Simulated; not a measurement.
# AlBH₂ (singlet): one geometry, many settings at distance B1–H3 = 1.206 Å

Aim: run AlBH₂ (singlet) at one geometry under a spread of methods and options, and see what each costs and gives.

Computed with an electronic-structure code, Gaussian basis. Level: the settings change from run to run.

12 further runs of the same task are left out: 7 that didn't finish, 5 set aside as unsound or not needed.

### Step 1. What is computed

The geometry derives from a PBE0/def2-TZVP stationary point (not a proven minimum). One bond is set to the value named and the two fragments are kept rigid.

4 atoms, charge 0, spin multiplicity 1.

Atoms are counted from 1 here; the program's logs count them from 0.

Bond lengths: B1–Al2 2.240 Å, B1–H3 1.206 Å, B1–H4 1.206 Å. Angles: Al2–B1–H3 123.6°, Al2–B1–H4 123.6°, H3–B1–H4 112.9°.

As a file:

```tsv
atom	x (Å)	y (Å)	z (Å)
B1	0.0000	0.0000	1.4848
Al2	0.0000	0.0000	-0.7557
H3	0.0000	1.0050	2.1514
H4	0.0000	-1.0050	2.1514
```

### Step 2. CISD/cc-pVDZ

Input file in.yaml:

```yaml
crystal:
  periodic: [false, false, false]
  atoms:
    - {symbol: B, position_ang: [0.000000, 0.000000, 1.484785]}
    - {symbol: Al, position_ang: [0.000000, 0.000000, -0.755666]}
    - {symbol: H, position_ang: [0.000000, 1.004980, 2.151421]}
    - {symbol: H, position_ang: [0.000000, -1.004980, 2.151421]}
basis:
  gaussian: {orbitals: cc-pVDZ}
correlation: {active_space: {ras: {orbitals: [4, 0, 32], electrons: 8, max_holes: 2, max_particles: 2}, fixed_orbitals: true}}
scf: {lower_state_search: light}
```

Run with:

```
> dft run in.yaml --threads 1 --pin off --events-out ev --progress --plain --max-ram 2393MiB
```

Output:

```text
Functional definition: HF
  name "HF"
  cite "Fock, Z. Phys. 61, 126 (1930) doi:10.1007/BF01340294"
  parent pbe
  exchange = exact_x
  correlation = 0
401 factors; integrals over basis functions are off by at most 9.1e-4 eV
mean field evaluation 1: about -7283.2432 eV, gradient 1.1e1 eV
mean field evaluation 2: about -7283.2434 eV, gradient 1.1e1 eV
mean field evaluation 4: about -7283.9749 eV, gradient 8.2e-1 eV
mean field evaluation 8: about -7283.9806 eV, gradient 3.4e-4 eV
mean field evaluation 16: about -7280.4288 eV, gradient 1.5e-2 eV
mean field evaluation 32: about -7280.4270 eV, gradient 2.6e-2 eV
mean field -7283.98062146 eV, -267.6813505794 hartree, gradient 1.0e-6 eV, S^2 0.000000; 4 other end points of the search recorded, 0 dependent functions left out
reference -7283.98062146 eV, -267.6813505794 hartree; 10, 10 occupied and 32, 32 virtual orbitals, 401 factors
state -7288.07916577 eV, -267.8319693045 hartree
Total energy: -7288.07916577 eV, -267.8319693045 hartree
```

Wall time 0.9 s (1 thread of Arm Neoverse V1, shared host).

From the report: 6,489 determinants.

### Step 3. BCCD on RHF/aug-cc-pVDZ

Input file in.yaml:

```yaml
crystal:
  periodic: [false, false, false]
  atoms:
    - {symbol: B, position_ang: [0.000000, 0.000000, 1.484785]}
    - {symbol: Al, position_ang: [0.000000, 0.000000, -0.755666]}
    - {symbol: H, position_ang: [0.000000, 1.004980, 2.151421]}
    - {symbol: H, position_ang: [0.000000, -1.004980, 2.151421]}
basis:
  gaussian: {orbitals: aug-cc-pVDZ, fitting: {mean_field: def2-universal-jkfit}}
magnetization: {spin_polarized: false}
hamiltonian: {pseudopotentials: {relativity: scalar}}
correlation: {method: bccd, electrons: valence}
```

The command is unchanged.

Output, shortened:

```text
Functional definition: HF
  name "HF"
  cite "Fock, Z. Phys. 61, 126 (1930) doi:10.1007/BF01340294"
  parent pbe
[...]
239 factors; integrals over basis functions are off by at most 2.7e-1 eV
[...]
mean field -7294.93505559 eV, -268.0839186085 hartree, gradient 1.1e-6 eV, S^2 0.000000; 5 other end points of the search recorded, 0 dependent functions left out; unrestricted orbitals would lower it
determinant -7294.93505559 eV, -268.0839186085 hartree, with singles and doubles -7299.49731220 eV, -268.2515784462 hartree
determinant -7289.33578409 eV, -267.8781491760 hartree, with singles and doubles -7294.01172278 eV, -268.0499867536 hartree
6 core orbitals not correlated: weight in the atoms' cores, before any rotation towards them, 1.000 or more for the frozen orbitals, at most 0.000 for the correlated occupied ones
reference -7294.93505559 eV, -268.0839186085 hartree; 4, 4 occupied and 58, 58 virtual orbitals, 239 factors
second order -3.50637212 eV of doubles, -0.00000000 eV of singles
cycle   1  -4.53181151 eV  change   -1.0e-1 eV  update   2.0e-2
[...]
cycle  10  -4.53818218 eV  change    2.6e-6 eV  update   4.4e-6
Total energy: -7299.47323778 eV, -268.2506937276 hartree
Relativity: scalar
```

It took 1 s on 1 thread of Arm Neoverse V1, shared host.

From the report: correlation -4.5382 eV; largest double amplitude 0.07.

### Step 4. CISD/cc-pVDZ

Edit in.yaml of step 3 so:

```diff
@@ -8,5 +8,4 @@
 basis:
-  gaussian: {orbitals: aug-cc-pVDZ, fitting: {mean_field: def2-universal-jkfit}}
-magnetization: {spin_polarized: false}
+  gaussian: {orbitals: cc-pVDZ}
 hamiltonian: {pseudopotentials: {relativity: scalar}}
-correlation: {method: bccd, electrons: valence}
+correlation: {active_space: {ras: {orbitals: [4, 0, 32], electrons: 8, max_holes: 2, max_particles: 2}, fixed_orbitals: true}}
```

Launched as before.

Output:

```text
Functional definition: HF
  name "HF"
  cite "Fock, Z. Phys. 61, 126 (1930) doi:10.1007/BF01340294"
  parent pbe
  exchange = exact_x
  correlation = 0
401 factors; integrals over basis functions are off by at most 9.1e-4 eV
mean field evaluation 1: about -7294.1662 eV, gradient 1.1e1 eV
mean field evaluation 2: about -7294.1664 eV, gradient 1.1e1 eV
mean field evaluation 4: about -7294.8985 eV, gradient 8.2e-1 eV
mean field evaluation 8: about -7294.9043 eV, gradient 3.4e-4 eV
mean field evaluation 16: about -7291.3486 eV, gradient 1.4e-2 eV
mean field evaluation 32: about -7291.3467 eV, gradient 2.6e-2 eV
mean field -7294.90428944 eV, -268.0827879733 hartree, gradient 1.0e-6 eV, S^2 0.000000; 4 other end points of the search recorded, 0 dependent functions left out
reference -7294.90428944 eV, -268.0827879733 hartree; 10, 10 occupied and 32, 32 virtual orbitals, 401 factors
state -7299.00340089 eV, -268.2334275404 hartree
Total energy: -7299.00340089 eV, -268.2334275404 hartree
Relativity: scalar
```

Wall time 0.9 s (1 thread of Arm Neoverse V1, shared host).

From the report: 6,489 determinants.

### Step 5. BCCD(T)/STO-3G

Input file in.yaml:

```yaml
crystal:
  periodic: [false, false, false]
  atoms:
    - {symbol: B, position_ang: [0.000000, 0.000000, 1.484785]}
    - {symbol: Al, position_ang: [0.000000, 0.000000, -0.755666]}
    - {symbol: H, position_ang: [0.000000, 1.004980, 2.151421]}
    - {symbol: H, position_ang: [0.000000, -1.004980, 2.151421]}
basis:
  gaussian: {orbitals: STO-3G}
magnetization: {spin_polarized: true, initial_magnetization: 0}
hamiltonian: {xc: {name: B3LYP}}
correlation: {method: bccd_t, electrons: outside_noble_gas}
```

Same command.

Output, shortened:

```text
Functional definition: B3LYP
  name "B3LYP"
  cite "Stephens, Devlin, Chabalowski & Frisch, J. Phys. Chem. 98, 11623 (1994) doi:10.1021/j100096a001"
  cite "Becke, Phys. Rev. A 38, 3098 (1988) doi:10.1103/PhysRevA.38.3098"
  cite "Lee, Yang & Parr, Phys. Rev. B 37, 785 (1988) doi:10.1103/PhysRevB.37.785"
  cite "Vosko, Wilk & Nusair, Can. J. Phys. 58, 1200 (1980) doi:10.1139/p80-159"
[...]
180 factors; integrals over basis functions are off by at most 1.4e-4 eV
[...]
mean field -7214.01707566 eV, -265.1102376940 hartree, gradient 6.6e-7 eV, S^2 0.000000; 2 other end points of the search recorded, 0 dependent functions left out
6 core orbitals not correlated: weight in the atoms' cores, before any rotation towards them, 0.999 or more for the frozen orbitals, at most 0.000 for the correlated occupied ones
reference -7195.11626219 eV, -264.4156456106 hartree; 4, 4 occupied and 6, 6 virtual orbitals, 180 factors
second order -1.55153234 eV of doubles, -0.04397718 eV of singles
cycle   1  -2.05982882 eV  change   -4.7e-1 eV  update   6.6e-2
[...]
cycle  10  -2.35421585 eV  change   -6.7e-6 eV  update   4.1e-6
perturbative correction -0.01327797 eV, -0.0004879564 hartree
Total energy: -7197.48375601 eV, -264.5026494037 hartree
```

Wall time 1.3 s (1 thread of Arm Neoverse V1, shared host).

From the report: ⟨S²⟩ of the determinant 0.000 (pure singlet: 0.00); correlation -2.3675 eV; largest double amplitude 0.09.

### Step 6. CASSCF(4,9)/6-31G

Edit in.yaml of step 5 so:

```diff
@@ -8,5 +8,3 @@
 basis:
-  gaussian: {orbitals: STO-3G}
-magnetization: {spin_polarized: true, initial_magnetization: 0}
-hamiltonian: {xc: {name: B3LYP}}
-correlation: {method: bccd_t, electrons: outside_noble_gas}
+  gaussian: {orbitals: 6-31G}
+correlation: {active_space: {window: {electrons: 4, orbitals: 9}}}
```

Same command.

Output:

```text
Functional definition: HF
  name "HF"
  cite "Fock, Z. Phys. 61, 126 (1930) doi:10.1007/BF01340294"
  parent pbe
  exchange = exact_x
  correlation = 0
328 factors; integrals over basis functions are off by at most 2.6e-4 eV
mean field evaluation 1: about -7282.5234 eV, gradient 9.1e0 eV
mean field evaluation 2: about -7282.5214 eV, gradient 9.0e0 eV
mean field evaluation 4: about -7283.0585 eV, gradient 5.7e-1 eV
mean field evaluation 8: about -7283.0605 eV, gradient 2.6e-4 eV
mean field -7283.06054585 eV, -267.6475384244 hartree, gradient 2.9e-6 eV, S^2 0.000000; 0 other end points of the search recorded, 0 dependent functions left out
reference -7283.06054585 eV, -267.6475384244 hartree; 10, 10 occupied and 16, 16 virtual orbitals, 328 factors
state -7284.33664190 eV, -267.6944340891 hartree
Total energy: -7284.33664190 eV, -267.6944340891 hartree
```

It took 3.9 s on 1 thread of Arm Neoverse V1, shared host.

From the report: 1,296 determinants; active occupations 1.95, 1.89, 0.05, 0.05, 0.02, 0.01, 0.01, 0.00, 0.00.

### Step 7. CCSDT(Q)/B on RHF/cc-pVDZ

Edit in.yaml of step 6 so:

```diff
@@ -8,3 +8,7 @@
 basis:
-  gaussian: {orbitals: 6-31G}
-correlation: {active_space: {window: {electrons: 4, orbitals: 9}}}
+  gaussian: {orbitals: cc-pVDZ}
+magnetization: {spin_polarized: false}
+correlation: {method: ccsdt_q_b, electrons: outside_noble_gas}
+accuracy: high
+scf: {omitted_lower_state_checks: [cluster_reference]}
+output: {forces: true}
```

Same command.

Output, shortened:

```text
Functional definition: HF
  name "HF"
  cite "Fock, Z. Phys. 61, 126 (1930) doi:10.1007/BF01340294"
  parent pbe
[...]
894 factors; integrals over basis functions are off by at most 3.1e-9 eV
[...]
mean field -7283.98062807 eV, -267.6813508223 hartree, gradient 1.0e-8 eV, S^2 0.000000; 4 other end points of the search recorded, 0 dependent functions left out; unrestricted orbitals would lower it
6 core orbitals not correlated: weight in the atoms' cores, before any rotation towards them, 1.000 or more for the frozen orbitals, at most 0.000 for the correlated occupied ones
reference -7283.98062807 eV, -267.6813508223 hartree; 4, 4 occupied and 32, 32 virtual orbitals, 894 factors
second order -3.40458620 eV of doubles, -0.00000000 eV of singles
cycle   1  -4.11071382 eV  change   -7.1e-1 eV  update   8.3e-2
[...]
cycle  31  -4.55747536 eV  change  -9.2e-11 eV  update  4.8e-10
perturbative correction -0.00523439 eV, -0.0001923604 hartree
[...]
Total energy: -7288.54333782 eV, -267.8490273128 hartree
Atom 0 at     0.000000     0.000000     1.484785 Å, force    -0.000000    -0.000000    -0.248173 eV/Å
Atom 1 at     0.000000     0.000000    -0.755666 Å, force     0.000000     0.000000    -0.146712 eV/Å
Atom 2 at     0.000000     1.004980     2.151421 Å, force     0.000000     0.318120     0.197443 eV/Å
Atom 3 at     0.000000    -1.004980     2.151421 Å, force     0.000000    -0.318120     0.197443 eV/Å
Dipole moment:    -0.000000    -0.000000     0.044960 e Å
Checks for a lower state left out: cluster_reference
```

It took 53 s on 1 thread of Arm Neoverse V1, shared host; peak memory 1.1 GiB.

From the report: correlation -4.5627 eV; T1 0.013; largest double amplitude 0.11.

### Step 8. The runs in one table

Where basis and cores are those of an earlier RCCSDT(Q)/cc-pVDZ run (-7288.5434 eV), and the state is the same kind, the miss against it is given.

```tsv
level	correlated	functions	energy (eV)	from RCCSDT(Q) (meV)	time
CISD/cc-pVDZ	outside noble gas	42	-7288.0792	464.2	0.9 s
BCCD on RHF/aug-cc-pVDZ (relativity set)	valence	68	-7299.4732		1 s
CISD/cc-pVDZ (relativity set)	valence	42	-7299.0034		0.9 s
BCCD(T)/STO-3G (on B3LYP orbitals)	outside noble gas	16	-7197.4838		1.3 s
CASSCF(4,9)/6-31G		26	-7284.3366		3.9 s
CCSDT(Q)/B on RHF/cc-pVDZ	outside noble gas	42	-7288.5433	0.0	53 s
```

### Step 9. Summary of results

| quantity | value |
| --- | --- |
| runs | 6 |
| quickest | CISD/cc-pVDZ, 0.9 s |
| slowest | CCSDT(Q)/B on RHF/cc-pVDZ, 53 s |

In words: Total energies in different bases, with other cores or another treatment of relativity can't be set against each other. CCSDT(Q)/B on RHF/cc-pVDZ took 58 times as long as CISD/cc-pVDZ; the jobs differ in more than the method. Among the correlated runs with a miss given, it spans +0 to +464 meV.
